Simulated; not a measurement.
Question: W (bcc (W type), space group No. 229) is relaxed with the unnamed program at the LDA level (PAW). What lattice parameters of the conventional cell result?

Answer: a = 3.136 Å.

Measured, for comparison: a (Å) 3.160 [static lattice; 0 K; as given in Daniel Mejia-Rodriguez, S. B. Trickey, Physical review. B. (2018), arXiv:1807.09216] against 3.136. The calculation is for a static lattice.

Space group Im-3m (bcc (W type)). The cell was relaxed with LDA under the symmetry of its start. The run is not spin-polarised. Spin–orbit coupling is left out wherever it is not named.

Potentials: the earlier of the program's two PAW sets. The files were generated under PBE; for other functionals the program regenerates the frozen cores, and for LDA and PBEsol the local potential too.
